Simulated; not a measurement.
# AlNi, first-principles data

AlNi:
```xyz
2
Lattice="2.8633 0.0000 0.0000 0.0000 2.8633 0.0000 0.0000 0.0000 2.8633" Properties=species:S:1:pos:R:3 pbc="T T T"
Al     0.0000     0.0000     0.0000
Ni     1.4317     1.4317     1.4317
```

Space group Pm-3m (No. 221), CsCl type; conventional cell a = b = c = 2.863 Å, α = β = γ = 90.00°.

Method: plane-wave PAW r²SCAN. Structure relaxed to zero pressure with the same functional. Other levels are named where they apply.

Cell and energy:

| Item | Result |
|---|---|
| Volume per atom | 11.74 Å³ |
| Density | 6.06 g/cm³ |
| Formation energy from the elements (no fitted shifts) | -0.68 eV/atom |

Electronic structure:

| Property | Value |
|---|---|
| Electronic character | metallic (no gap) |
| Density of states at the Fermi level | 0.40 states/eV per atom (mean over ±0.08 eV) |

Magnetism:

| Item | Value |
|---|---|
| Magnetic order | non-magnetic (starting moments vanished) |

Mechanics:

| Quantity | Value |
|---|---|
| Bulk modulus (Birch–Murnaghan fit) | 176 GPa |
| Pressure derivative B′ | 4.3 |
| Elastic constants (relaxed ions, GPa) | C11 = 231, C12 = 149, C44 = 135 |
| Mechanical stability | stable (all eigenvalues of C positive) |
| Hill bulk and shear moduli | 176 and 84.0 GPa |
| Young's modulus | 217 GPa |
| Poisson's ratio | 0.29 |
| Debye temperature from the elastic constants | 544 K |

Phonons:

| Item | Result |
|---|---|
| Highest zone-centre frequency | 309 cm⁻¹ |
| Zone-centre stability | no imaginary mode at Γ |

Charges:

| Quantity | Result |
|---|---|
| Bader charges | Al +1.88, Ni -1.88 e |

Measured values beside these (the calculation is for a static lattice, so differences also hold thermal and zero-point effects unless the basis says static lattice):

| quantity | measured | r²SCAN | basis and source |
|---|---|---|---|
| a (Å) | 2.882 | 2.863 | static lattice; 0 K; as given in H. Levämäki, M. P. J. Punkkinen, K. Kokko et al., Physical Review B (2014), arXiv:1402.3671 |
| B₀ (GPa) | 156 | 176 | room temperature; as given in arXiv:1910.09660 |
| ΔH_f (eV/atom) | -0.64 | -0.68 | room temperature; 298 K; as given in Amanda Wang, Ryan Kingsbury, Matthew McDermott et al., Scientific Reports (2021), doi:10.1038/s41598-021-94550-5 |

The r²SCAN relaxation kept the symmetry of its start. The workflow began spin-polarised and lost its moments. As this level gives no gap, shear constants depend on the k-mesh and smearing (Fermi–Dirac, 0.1 eV here). As this level gives no gap, phonon frequencies hold no LO–TO term and depend on the k-mesh and smearing (Fermi–Dirac, 0.1 eV here). The references are the lowest solids computed at this level, not always the standard phases.

Potentials: the later of the program's two PAW sets.
